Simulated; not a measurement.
**C₄H₁₀O₂: one molecule under many settings**

How do the results and run time of C₄H₁₀O₂ respond when the settings are drawn wide?

Method: the settings change from run to run; program: unnamed code, Gaussian basis.

### Step 1. The molecule

The geometry comes from an earlier relaxation with PBE0-D4 in a triple-zeta def2 set; it is a stationary point, not always the lowest conformer.

SMILES `COCCOC`, 16 atoms, charge 0, spin multiplicity 1.

Atoms are counted from 1 here; the program's logs count them from 0.

Bond lengths: C1–O2 1.407 Å, C1–H7 1.094 Å, C1–H8 1.099 Å, C1–H9 1.091 Å, O2–C3 1.403 Å, C3–C4 1.510 Å, C3–H10 1.094 Å, C3–H11 1.100 Å, C4–O5 1.405 Å, C4–H12 1.103 Å, C4–H13 1.101 Å, O5–C6 1.400 Å, C6–H14 1.099 Å, C6–H15 1.099 Å, C6–H16 1.090 Å. Angles: O2–C1–H7 112.2°, O2–C1–H8 111.0°, O2–C1–H9 106.9°, H7–C1–H8 108.4°, H7–C1–H9 109.5°, H8–C1–H9 108.8°, C1–O2–C3 114.7°, O2–C3–C4 114.5°, O2–C3–H10 106.3°, O2–C3–H11 110.8°, C4–C3–H10 107.8°, C4–C3–H11 109.2°, H10–C3–H11 108.0°, C3–C4–O5 110.5°, C3–C4–H12 108.8°, C3–C4–H13 109.3°, O5–C4–H12 110.1°, O5–C4–H13 110.5° and more.

### Step 2. r2SCAN0/def2-TZVP

Set apart from the defaults: unrestricted orbitals.

Input file in.yaml:

```yaml
crystal:
  periodic: [false, false, false]
  atoms:
    - {symbol: C, position_ang: [0.628791, -0.973611, 1.949631]}
    - {symbol: O, position_ang: [1.586014, -0.475317, 1.047243]}
    - {symbol: C, position_ang: [1.266501, -0.660374, -0.305797]}
    - {symbol: C, position_ang: [0.344139, 0.387769, -0.880802]}
    - {symbol: O, position_ang: [-0.970556, 0.187058, -0.429131]}
    - {symbol: C, position_ang: [-1.855035, 1.156746, -0.916105]}
    - {symbol: H, position_ang: [-0.314619, -0.422553, 1.897240]}
    - {symbol: H, position_ang: [0.421178, -2.035431, 1.757363]}
    - {symbol: H, position_ang: [1.053866, -0.874818, 2.949257]}
    - {symbol: H, position_ang: [2.212575, -0.611275, -0.853481]}
    - {symbol: H, position_ang: [0.830463, -1.656747, -0.470809]}
    - {symbol: H, position_ang: [0.379725, 0.327388, -1.981448]}
    - {symbol: H, position_ang: [0.703070, 1.386729, -0.589387]}
    - {symbol: H, position_ang: [-1.894466, 1.149429, -2.014759]}
    - {symbol: H, position_ang: [-1.568106, 2.165730, -0.588546]}
    - {symbol: H, position_ang: [-2.846740, 0.926576, -0.526068]}
basis:
  gaussian: {orbitals: def2-TZVP}
magnetization: {spin_polarized: true, initial_magnetization: 0}
hamiltonian: {xc: {name: r2SCAN0}}
```

Launch:

```sh
> dft run in.yaml --threads 2 --pin off --events-out ev --progress --plain --max-ram 32768MiB --backend cpu
```

The program printed:

```text
Functional definition: r2SCAN0
  name "r2SCAN0"
  cite "Bursch, Neugebauer, Ehlert & Grimme, J. Chem. Phys. 156, 134105 (2022) doi:10.1063/5.0086040"
  cite "Furness, Kaplan, Ning, Perdew & Sun, J. Phys. Chem. Lett. 11, 8208 (2020) doi:10.1021/acs.jpclett.0c02405"
  cite "Furness, Kaplan, Ning, Perdew & Sun, J. Phys. Chem. Lett. 11, 9248 (2020) doi:10.1021/acs.jpclett.0c03077"
  parent r2scan
  parameter a = 0.25
  parameter k0 = 0.174
  parameter k1 = 0.065
  parameter a1 = 4.9479
  exchange = (1 - a)*r2scan_x(k0 = k0, k1 = k1, a1 = a1) + a*exact_x
  correlation = r2scan_c
1462 factors; their error is unknown
mean field evaluation 1: about -8394.3891 eV, gradient 4.2e1 eV
mean field evaluation 2: about -8393.3678 eV, gradient 4.5e1 eV
mean field evaluation 4: about -8401.8736 eV, gradient 2.0e0 eV
mean field evaluation 8: about -8401.8916 eV, gradient 1.1e-1 eV
mean field evaluation 16: about -8401.8745 eV, gradient 3.2e-4 eV
mean field -8401.87452273 eV, -308.7631937153 hartree, gradient 3.2e-5 eV, S^2 0.000000; 0 other end points of the search recorded, 0 dependent functions left out
reference -8401.87453539 eV, -308.7631941805 hartree; 25, 25 occupied and 221, 221 virtual orbitals, 1462 factors
Total energy: -8401.87453539 eV, -308.7631941805 hartree
```

Wall time 14 s (2 threads of AMD EPYC 7R13, shared host); peak memory 0.93 GiB.

⟨S²⟩ 0.000.

### Step 3. wB97X/cc-pVDZ

Options: a point charge of 0.50 e beside it, the search for lower states set to full.

in.yaml, as its differences from that of step 2:

```diff
@@ -20,4 +20,5 @@
 basis:
-  gaussian: {orbitals: def2-TZVP}
-magnetization: {spin_polarized: true, initial_magnetization: 0}
-hamiltonian: {xc: {name: r2SCAN0}}
+  gaussian: {orbitals: cc-pVDZ, point_charges: [{charge: 0.50, position_ang: [5.706, -0.582, -0.755]}]}
+hamiltonian: {xc: {name: wB97X}}
+scf: {lower_state_search: full}
+output: {forces: true}
```

The command is unchanged.

The program printed:

```text
Functional definition: wB97X
  name "wB97X"
  cite "Chai & Head-Gordon, J. Chem. Phys. 128, 084106 (2008) doi:10.1063/1.2834918"
  cite "Becke, J. Chem. Phys. 107, 8554 (1997) doi:10.1063/1.475007"
  parameter omega = 0.3/bohr
  parameter cx = 0.157706
  parameter cx1 = 0.726479
  parameter cx2 = 1.04760
  parameter cx3 = -5.70635
  parameter cx4 = 13.2794
  parameter css1 = -4.33879
  parameter css2 = 18.2308
  parameter css3 = -31.7430
  parameter css4 = 17.2901
  parameter cos1 = 2.37031
  parameter cos2 = -11.3995
  parameter cos3 = 6.58405
  parameter cos4 = -3.78132
  # The coefficients of nought are those of the uniform gas.
  exchange = spin_sum(e_x_unif_sr(omega)*poly(b97_u_x, 1 - cx, cx1, cx2, cx3, cx4)) + cx*exact_x_sr(omega)
      + exact_x_lr(omega)
  correlation = spin_sum(e_c_pw_same_spin*poly(b97_u_same, 1, css1, css2, css3, css4))
      + integral(e_c_pw_opposite_spin*poly(b97_u_opposite, 1, cos1, cos2, cos3, cos4))
1207 factors; integrals over basis functions are off by at most 1.2e-3 eV
406 factors; integrals over basis functions are off by at most 4.9e-6 eV
mean field evaluation 1: about -8399.1470 eV, gradient 3.9e1 eV
mean field evaluation 2: about -8399.3962 eV, gradient 3.9e1 eV
mean field evaluation 4: about -8402.5562 eV, gradient 5.2e0 eV
mean field evaluation 8: about -8402.6084 eV, gradient 4.5e-2 eV
mean field evaluation 16: about -8402.6084 eV, gradient 3.1e-5 eV
mean field -8402.60844320 eV, -308.7901647950 hartree, gradient 3.1e-5 eV, S^2 0.000000; 0 other end points of the search recorded, 0 dependent functions left out
the calculation of the forces begins
reference -8402.60841074 eV, -308.7901636020 hartree; 25, 25 occupied and 109, 109 virtual orbitals, 1207 factors
Total energy: -8402.60841074 eV, -308.7901636020 hartree
Atom 0 at     0.628791    -0.973611     1.949631 Å, force    -0.032361     0.017139    -0.045192 eV/Å
Atom 1 at     1.586014    -0.475317     1.047243 Å, force     0.354481     0.138079    -0.066832 eV/Å
Atom 2 at     1.266501    -0.660374    -0.305797 Å, force    -0.178352     0.051005     0.235675 eV/Å
Atom 3 at     0.344139     0.387769    -0.880802 Å, force    -0.215854    -0.055139     0.044369 eV/Å
Atom 4 at    -0.970556     0.187058    -0.429131 Å, force     0.167899    -0.262249     0.182419 eV/Å
Atom 5 at    -1.855035     1.156746    -0.916105 Å, force     0.045124    -0.024724     0.013303 eV/Å
Atom 6 at    -0.314619    -0.422553     1.897240 Å, force    -0.242672     0.142271    -0.049189 eV/Å
Atom 7 at     0.421178    -2.035431     1.757363 Å, force    -0.059536    -0.269236    -0.042053 eV/Å
Atom 8 at     1.053866    -0.874818     2.949257 Å, force     0.102214     0.025664     0.259315 eV/Å
Atom 9 at     2.212575    -0.611275    -0.853481 Å, force     0.271710     0.013501    -0.189490 eV/Å
Atom 10 at     0.830463    -1.656747    -0.470809 Å, force    -0.119120    -0.245543    -0.069890 eV/Å
Atom 11 at     0.379725     0.327388    -1.981448 Å, force     0.011812     0.003254    -0.287993 eV/Å
Atom 12 at     0.703070     1.386729    -0.589387 Å, force     0.113286     0.260197     0.078971 eV/Å
Atom 13 at    -1.894466     1.149429    -2.014759 Å, force    -0.015195     0.001856    -0.273605 eV/Å
Atom 14 at    -1.568106     2.165730    -0.588546 Å, force     0.062476     0.261745     0.078103 eV/Å
Atom 15 at    -2.846740     0.926576    -0.526068 Å, force    -0.242857    -0.058758     0.095668 eV/Å
Dipole moment:    -0.318298     0.105997    -0.197157 e Å
```

It took 7 s on 2 threads of AMD EPYC 7R13, shared host; peak memory 0.44 GiB.

Largest force 0.386 eV/Å, dipole 1.87 D.

### Step 4. rPW86-PBE/def2-SVPD

This run has multiplicity 3, rVV10 dispersion.

in.yaml, as its differences from that of step 3:

```diff
@@ -20,5 +20,4 @@
 basis:
-  gaussian: {orbitals: cc-pVDZ, point_charges: [{charge: 0.50, position_ang: [5.706, -0.582, -0.755]}]}
-hamiltonian: {xc: {name: wB97X}}
-scf: {lower_state_search: full}
-output: {forces: true}
+  gaussian: {orbitals: def2-SVPD}
+magnetization: {spin_polarized: true, initial_magnetization: 2}
+hamiltonian: {xc: {name: rPW86-PBE}, dispersion: rvv10}
```

The command is unchanged.

The program printed:

```text
Functional definition: rPW86-PBE+rVV10
  name "rPW86-PBE+rVV10"
  cite "Murray, Lee & Langreth, J. Chem. Theory Comput. 5, 2754 (2009) doi:10.1021/ct900365q"
  cite "Perdew, Burke & Ernzerhof, Phys. Rev. Lett. 77, 3865 (1996) doi:10.1103/PhysRevLett.77.3865"
  cite "Vydrov & Van Voorhis, J. Chem. Phys. 133, 244103 (2010) doi:10.1063/1.3521275"
  cite "Sabatini, Gorni & de Gironcoli, Phys. Rev. B 87, 041108(R) (2013) doi:10.1103/PhysRevB.87.041108"
  parent "pbe"
  exchange = rpw86_x
  correlation = pbe_c + rvv10(6.3, 0.0093)
1686 factors; their error is unknown
mean field evaluation 1: about -8390.6616 eV, gradient 5.2e1 eV
mean field evaluation 2: about -8354.9051 eV, gradient 9.9e1 eV
mean field evaluation 4: about -8399.9156 eV, gradient 3.0e1 eV
mean field evaluation 8: about -8404.9538 eV, gradient 4.2e0 eV
mean field evaluation 16: about -8404.9716 eV, gradient 9.6e-2 eV
mean field evaluation 32: about -8404.9716 eV, gradient 1.9e-4 eV
mean field evaluation 64: about -8404.1689 eV, gradient 5.7e0 eV
mean field evaluation 96: about -8404.9072 eV, gradient 2.0e0 eV
mean field -8404.97161984 eV, -308.8770099349 hartree, gradient 5.2e-6 eV, S^2 2.001825; 8 other end points of the search recorded, 0 dependent functions left out
reference -8404.97176952 eV, -308.8770154356 hartree; 26, 24 occupied and 180, 182 virtual orbitals, 1686 factors
Total energy: -8404.97176952 eV, -308.8770154356 hartree
```

Run time: 65 s. Hardware: 2 threads of AMD EPYC 7R13, shared host; peak memory 0.94 GiB.

⟨S²⟩ 2.002.

### Step 5. PBE0/6-31G*

Set apart from the defaults: multiplicity 3, coordinates scaled by 1.12, a point charge of 1.00 e beside it, the search for lower states set to full.

Input file in.yaml:

```yaml
crystal:
  periodic: [false, false, false]
  atoms:
    - {symbol: C, position_ang: [0.704246, -1.090444, 2.183586]}
    - {symbol: O, position_ang: [1.776335, -0.532355, 1.172912]}
    - {symbol: C, position_ang: [1.418481, -0.739619, -0.342493]}
    - {symbol: C, position_ang: [0.385436, 0.434301, -0.986498]}
    - {symbol: O, position_ang: [-1.087023, 0.209504, -0.480627]}
    - {symbol: C, position_ang: [-2.077639, 1.295556, -1.026038]}
    - {symbol: H, position_ang: [-0.352373, -0.473259, 2.124909]}
    - {symbol: H, position_ang: [0.471720, -2.279682, 1.968246]}
    - {symbol: H, position_ang: [1.180330, -0.979796, 3.303168]}
    - {symbol: H, position_ang: [2.478084, -0.684628, -0.955899]}
    - {symbol: H, position_ang: [0.930118, -1.855557, -0.527307]}
    - {symbol: H, position_ang: [0.425292, 0.366675, -2.219222]}
    - {symbol: H, position_ang: [0.787438, 1.553136, -0.660113]}
    - {symbol: H, position_ang: [-2.121802, 1.287360, -2.256530]}
    - {symbol: H, position_ang: [-1.756279, 2.425618, -0.659172]}
    - {symbol: H, position_ang: [-3.188348, 1.037765, -0.589196]}
basis:
  gaussian: {orbitals: "6-31G*", point_charges: [{charge: 1.00, position_ang: [6.876, -0.200, -0.815]}]}
magnetization: {spin_polarized: true, initial_magnetization: 2}
hamiltonian: {xc: {name: PBE0}}
scf: {lower_state_search: full}
```

Launched as before.

The program printed:

```text
Functional definition: PBE0
  name "PBE0"
  cite "Adamo & Barone, J. Chem. Phys. 110, 6158 (1999) doi:10.1063/1.478522"
  cite "Perdew, Burke & Ernzerhof, Phys. Rev. Lett. 77, 3865 (1996) doi:10.1103/PhysRevLett.77.3865"
  parent pbe
  parameter a = 0.25
  parameter kappa = 0.804
  parameter beta = 0.06672455060314922
  exchange = (1 - a)*pbe_x(kappa = kappa, mu = beta*pi^2/3) + a*exact_x
  correlation = pbe_c(beta = beta)
1155 factors; integrals over basis functions are off by at most 8.5e-4 eV
mean field evaluation 1: about -8374.8423 eV, gradient 3.9e1 eV
mean field evaluation 2: about -8374.8185 eV, gradient 3.9e1 eV
mean field evaluation 4: about -8378.4495 eV, gradient 2.9e1 eV
mean field evaluation 8: about -8380.4201 eV, gradient 2.5e1 eV
mean field evaluation 16: about -8384.2552 eV, gradient 5.0e-2 eV
mean field evaluation 32: about -8362.2611 eV, gradient 4.3e1 eV
mean field evaluation 64: about -8383.9002 eV, gradient 6.5e0 eV
mean field evaluation 96: about -8384.2615 eV, gradient 9.2e-5 eV
mean field evaluation 128: about -8225.4298 eV, gradient 1.2e2 eV
mean field evaluation 160: about -8354.6113 eV, gradient 8.0e1 eV
mean field evaluation 192: about -8384.2721 eV, gradient 7.1e-1 eV
mean field evaluation 224: about -8384.2551 eV, gradient 6.7e-2 eV
mean field evaluation 256: about -8384.2615 eV, gradient 3.3e-2 eV
mean field evaluation 288: about -8384.2615 eV, gradient 2.6e-3 eV
mean field -8384.26149586 eV, -308.1159269163 hartree, gradient 3.7e-5 eV, S^2 2.004486; 12 other end points of the search recorded, 0 dependent functions left out
reference -8384.26151668 eV, -308.1159276814 hartree; 26, 24 occupied and 84, 86 virtual orbitals, 1155 factors
Total energy: -8384.26151668 eV, -308.1159276814 hartree
```

Run time: 28 s. Hardware: 2 threads of AMD EPYC 7R13, shared host; peak memory 0.51 GiB.

⟨S²⟩ 2.004.

### Step 6. CCSD/def2-mTZVP

Set apart from the defaults: charge +1, multiplicity 2.

Input file in.yaml:

```yaml
crystal:
  periodic: [false, false, false]
  atoms:
    - {symbol: C, position_ang: [0.628791, -0.973611, 1.949631]}
    - {symbol: O, position_ang: [1.586014, -0.475317, 1.047243]}
    - {symbol: C, position_ang: [1.266501, -0.660374, -0.305797]}
    - {symbol: C, position_ang: [0.344139, 0.387769, -0.880802]}
    - {symbol: O, position_ang: [-0.970556, 0.187058, -0.429131]}
    - {symbol: C, position_ang: [-1.855035, 1.156746, -0.916105]}
    - {symbol: H, position_ang: [-0.314619, -0.422553, 1.897240]}
    - {symbol: H, position_ang: [0.421178, -2.035431, 1.757363]}
    - {symbol: H, position_ang: [1.053866, -0.874818, 2.949257]}
    - {symbol: H, position_ang: [2.212575, -0.611275, -0.853481]}
    - {symbol: H, position_ang: [0.830463, -1.656747, -0.470809]}
    - {symbol: H, position_ang: [0.379725, 0.327388, -1.981448]}
    - {symbol: H, position_ang: [0.703070, 1.386729, -0.589387]}
    - {symbol: H, position_ang: [-1.894466, 1.149429, -2.014759]}
    - {symbol: H, position_ang: [-1.568106, 2.165730, -0.588546]}
    - {symbol: H, position_ang: [-2.846740, 0.926576, -0.526068]}
basis:
  gaussian: {orbitals: def2-mTZVP}
total_charge: 1
magnetization: {spin_polarized: true, initial_magnetization: 1}
hamiltonian: {xc: {name: HF}}
correlation: {method: ccsd}
```

Launch:

```sh
> dft run in.yaml --threads 2 --pin off --events-out ev --progress --plain --max-ram 32768MiB --backend cuda --devices 0, --max-vram 18GiB
```

The program printed:

```text
Functional definition: HF
  name "HF"
  cite "Fock, Z. Phys. 61, 126 (1930) doi:10.1007/BF01340294"
  parent pbe
  exchange = exact_x
  correlation = 0
1489 factors; integrals over basis functions are off by at most 1.1e-3 eV
mean field evaluation 1: about -8340.2747 eV, gradient 3.2e1 eV
mean field evaluation 2: about -8340.4471 eV, gradient 3.3e1 eV
mean field evaluation 4: about -8345.9139 eV, gradient 4.4e0 eV
mean field evaluation 8: about -8346.1144 eV, gradient 1.0e0 eV
mean field evaluation 16: about -8347.3718 eV, gradient 2.5e-1 eV
mean field evaluation 32: about -8346.1489 eV, gradient 8.6e-1 eV
mean field evaluation 64: about -8347.0560 eV, gradient 6.2e-3 eV
mean field evaluation 96: about -8342.6743 eV, gradient 1.7e1 eV
mean field evaluation 128: about -8347.3754 eV, gradient 5.3e-3 eV
mean field evaluation 160: about -8345.2104 eV, gradient 1.4e-3 eV
mean field evaluation 192: about -8345.5643 eV, gradient 9.1e-4 eV
mean field evaluation 224: about -8345.7591 eV, gradient 8.3e-2 eV
mean field evaluation 256: about -8345.5642 eV, gradient 3.9e-2 eV
mean field evaluation 288: about -8345.7598 eV, gradient 6.6e-4 eV
mean field -8347.37536854 eV, -306.7603867395 hartree, gradient 2.8e-6 eV, S^2 0.764193; 7 other end points of the search recorded, 0 dependent functions left out
determinant -8347.37536854 eV, -306.7603867395 hartree, with singles and doubles -8373.60948331 eV, -307.7244726755 hartree
determinant -8347.05600146 eV, -306.7486502157 hartree, with singles and doubles -8373.26043257 eV, -307.7116452970 hartree
determinant -8346.13382562 eV, -306.7147608788 hartree, with singles and doubles -8373.43408067 eV, -307.7180267473 hartree
determinant -8345.75980552 eV, -306.7010158936 hartree, with singles and doubles -8373.06150513 eV, -307.7043348487 hartree
determinant -8345.56425512 eV, -306.6938295489 hartree, with singles and doubles -8371.78671998 eV, -307.6574873585 hartree
determinant -8345.21044289 eV, -306.6808271896 hartree, with singles and doubles -8371.54674032 eV, -307.6486682685 hartree
determinant -8347.37536854 eV, -306.7603867395 hartree, with singles and doubles -8373.61272414 eV, -307.7245917737 hartree
determinant -8347.05600146 eV, -306.7486502157 hartree, with singles and doubles -8373.26485724 eV, -307.7118079006 hartree
determinant -8346.13382562 eV, -306.7147608788 hartree, with singles and doubles -8373.42422799 eV, -307.7176646679 hartree
determinant -8347.37536854 eV, -306.7603867395 hartree, with singles and doubles -8373.63665496 eV, -307.7254712151 hartree
determinant -8347.05600146 eV, -306.7486502157 hartree, with singles and doubles -8373.35419565 eV, -307.7150910269 hartree
determinant -8346.13382562 eV, -306.7147608788 hartree, with singles and doubles -8373.51915753 eV, -307.7211532643 hartree
6 core orbitals not correlated: weight in the atoms' cores, before any rotation towards them, 1.000 or more for the frozen orbitals, at most 0.000 for the correlated occupied ones
reference -8347.37536854 eV, -306.7603867395 hartree; 19, 18 occupied and 129, 130 virtual orbitals, 1489 factors
second order -24.33537249 eV of doubles, -0.00000000 eV of singles
cycle   1  -26.26129554 eV  change   -9.1e-6 eV  update   5.3e-6
Total energy: -8373.63666407 eV, -307.7254715500 hartree
```

Run time: 34 s. Hardware: 1 × H100 (card shared with other runs) with 2 threads of AMD EPYC 7R13, shared host; peak host memory 1.6 GiB.

⟨S²⟩ 0.764, T1 0.031.

### Step 7. revPBE0/aug-cc-pVTZ

Options: atoms shaken by 0.08 Å, a point charge of -1.00 e beside it.

Input file in.yaml:

```yaml
crystal:
  periodic: [false, false, false]
  atoms:
    - {symbol: C, position_ang: [0.525452, -0.864760, 1.932466]}
    - {symbol: O, position_ang: [1.560130, -0.451311, 1.101688]}
    - {symbol: C, position_ang: [1.267640, -0.645522, -0.436454]}
    - {symbol: C, position_ang: [0.395268, 0.415258, -0.809801]}
    - {symbol: O, position_ang: [-0.971163, 0.206710, -0.402056]}
    - {symbol: C, position_ang: [-1.796374, 1.082408, -0.787829]}
    - {symbol: H, position_ang: [-0.279289, -0.384271, 1.906748]}
    - {symbol: H, position_ang: [0.441141, -2.093320, 1.683377]}
    - {symbol: H, position_ang: [1.055870, -0.806009, 2.960446]}
    - {symbol: H, position_ang: [2.082843, -0.622862, -0.837318]}
    - {symbol: H, position_ang: [0.794073, -1.712064, -0.496634]}
    - {symbol: H, position_ang: [0.369201, 0.388153, -2.035005]}
    - {symbol: H, position_ang: [0.745479, 1.272389, -0.571685]}
    - {symbol: H, position_ang: [-1.901217, 1.086342, -1.952019]}
    - {symbol: H, position_ang: [-1.386213, 2.099965, -0.563197]}
    - {symbol: H, position_ang: [-2.907180, 0.849497, -0.485409]}
basis:
  gaussian: {orbitals: aug-cc-pVTZ, point_charges: [{charge: -1.00, position_ang: [6.048, 0.728, 0.448]}]}
hamiltonian: {xc: {name: revPBE0}}
output: {forces: true}
```

The command is unchanged.

The program printed:

```text
Functional definition: revPBE0
  name "revPBE0"
  cite "Zhang & Yang, Phys. Rev. Lett. 80, 890 (1998) doi:10.1103/PhysRevLett.80.890"
  cite "Adamo & Barone, J. Chem. Phys. 110, 6158 (1999) doi:10.1063/1.478522"
  cite "Perdew, Burke & Ernzerhof, Phys. Rev. Lett. 77, 3865 (1996) doi:10.1103/PhysRevLett.77.3865"
  parameter a = 0.25
  parameter kappa = 1.245
  parameter beta = 0.06672455060314922
  exchange = (1 - a)*pbe_x(kappa = kappa, mu = beta*pi^2/3) + a*exact_x
  correlation = pbe_c(beta = beta)
1866 factors; their error is unknown
mean field evaluation 1: about -8389.2154 eV, gradient 6.9e1 eV
mean field evaluation 2: about -8381.9569 eV, gradient 8.9e1 eV
mean field evaluation 4: about -8399.8169 eV, gradient 5.5e0 eV
mean field evaluation 8: about -8399.8679 eV, gradient 2.7e-1 eV
mean field evaluation 16: about -8399.8277 eV, gradient 6.0e-4 eV
mean field -8399.82768719 eV, -308.6879738965 hartree, gradient 2.3e-5 eV, S^2 0.000000; 0 other end points of the search recorded, 0 dependent functions left out
the calculation of the forces begins
reference -8399.82776196 eV, -308.6879766444 hartree; 25, 25 occupied and 481, 481 virtual orbitals, 1866 factors
Total energy: -8399.82776196 eV, -308.6879766444 hartree
Atom 0 at     0.525452    -0.864760     1.932466 Å, force     8.919381    -7.666436     1.361616 eV/Å
Atom 1 at     1.560130    -0.451311     1.101688 Å, force    -0.018824     0.377568    -3.238395 eV/Å
Atom 2 at     1.267640    -0.645522    -0.436454 Å, force    -8.681235    -3.364007     8.999052 eV/Å
Atom 3 at     0.395268     0.415258    -0.809801 Å, force    -4.588461    -4.955042    -6.104351 eV/Å
Atom 4 at    -0.971163     0.206710    -0.402056 Å, force     4.684436    -4.840325     2.446373 eV/Å
Atom 5 at    -1.796374     1.082408    -0.787829 Å, force    -4.729921     4.250387    -3.785643 eV/Å
Atom 6 at    -0.279289    -0.384271     1.906748 Å, force    -6.987894     3.900631    -0.448780 eV/Å
Atom 7 at     0.441141    -2.093320     1.683377 Å, force    -0.687697     2.892674     0.997417 eV/Å
Atom 8 at     1.055870    -0.806009     2.960446 Å, force    -1.303286    -0.152594    -1.223217 eV/Å
Atom 9 at     2.082843    -0.622862    -0.837318 Å, force     9.482785     0.380806    -4.471747 eV/Å
Atom 10 at     0.794073    -1.712064    -0.496634 Å, force     0.700595     1.856616    -0.179954 eV/Å
Atom 11 at     0.369201     0.388153    -2.035005 Å, force     0.010195     0.280498     2.331950 eV/Å
Atom 12 at     0.745479     1.272389    -0.571685 Å, force     2.143651     6.164991     1.975162 eV/Å
Atom 13 at    -1.901217     1.086342    -1.952019 Å, force     0.121333     0.148493     1.067950 eV/Å
Atom 14 at    -1.386213     2.099965    -0.563197 Å, force    -1.185195     0.010899     0.185583 eV/Å
Atom 15 at    -2.907180     0.849497    -0.485409 Å, force     2.118531     0.707350     0.154018 eV/Å
Dipole moment:     0.178944     0.115813    -0.277370 e Å
```

Wall time 5.5 s (1 × H100 (card shared with other runs) with 2 threads of AMD EPYC 7R13, shared host); peak host memory 1.1 GiB.

Largest force 12.948 eV/Å, dipole 1.68 D.

(Continued in part 2 of 2.)
